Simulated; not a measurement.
## Lattice parameter a of rock-salt RbCl: levels of theory against measurement

Reference value: 6.532 Å (measured, low temperature, zero-point motion not removed; as tabulated in Doll and Stoll (1998), arXiv:cond-mat/9801031).

**Question.** Which of these levels comes closest to the reference?
A. rVV10
B. HSE06
C. Hartree–Fock
D. LDA

**Answer.** A, rVV10

```tsv
level (code)	value (Å)	difference (%)
LDA	6.377	-2.37
rVV10	6.543	+0.17
HSE06	6.659	+1.94
Hartree–Fock	6.881	+5.34
```

Of the ranked levels rVV10 (+0.17 %) comes nearest. Farthest off among them: Hartree–Fock (+5.34 %). Of the ranked levels only rVV10 lands within 1 %.

The measured value isn't corrected to a static lattice, so vibrations enter the comparison. A static lattice is as a rule a little smaller than the measured one.  Hartree–Fock leaves out electron correlation, and with it the dispersion attraction between the ions, so its lattice comes out too large. Cutoffs and k meshes differ between the levels. The program's density-functional and Hartree–Fock values are scalar-relativistic unless marked +SOC, with PAW data made under PBE.

Differences are worked out from the printed values.
